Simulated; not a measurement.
NiI₂ in space group R-3m (No. 166; Ni on 3a, I on 6c), the unnamed program at the r²SCAN level (PAW), all energies at zero smearing, with the estimated change up to a 700 eV cutoff added, with one set of potentials and settings (totals compare only within such a set). Cell of 3 atoms (1 Ni, 2 I): -20902.372 eV.

```tsv
element	reference phase	E (eV/atom)
Ni	Fm-3m, 1 atoms in the cell, spin-polarised	-5845.2912
I	Cmce, 4 atoms in the cell	-7528.0245
```

Formation energy per atom, worked out: (-20902.372 − 1×(-5845.2912) − 2×(-7528.0245))/3 = -0.344 eV/atom (-33 kJ per mol of atoms), at 0 K, without zero-point energy or fitted corrections.

Measured, for comparison: ΔH_f (eV/atom) -0.27 [room temperature; 298 K; as given in Amanda Wang, Ryan Kingsbury, Matthew McDermott et al., Scientific Reports (2021), doi:10.1038/s41598-021-94550-5] against -0.34. The calculation is for a static lattice.

The workflow started from a Materials Project entry (that database holds measured and hypothetical structures alike); the Crystallography Open Database files this formula in space group No. 166, but the cells were not matched. Whether it is the stable phase at ambient conditions was not checked. The r²SCAN relaxation kept the symmetry of its start; whether a distortion lowers the energy is not shown. Magnetic state: ferromagnetic, chosen from 4 collinear starts compared on coarse meshes (ties went to the first, and starts can fall back to one state), not a proven ground state. Other orbital occupations within this spin state were not tried. No Hubbard U is applied. A crystal of weakly bound layers computed without a dispersion correction: the cell and the soft elastic constants depend strongly on that. The references are the lowest solids computed at this level, not always the standard phases. Spin–orbit coupling is left out wherever it is not named.

Potentials: the later of the program's two PAW sets.
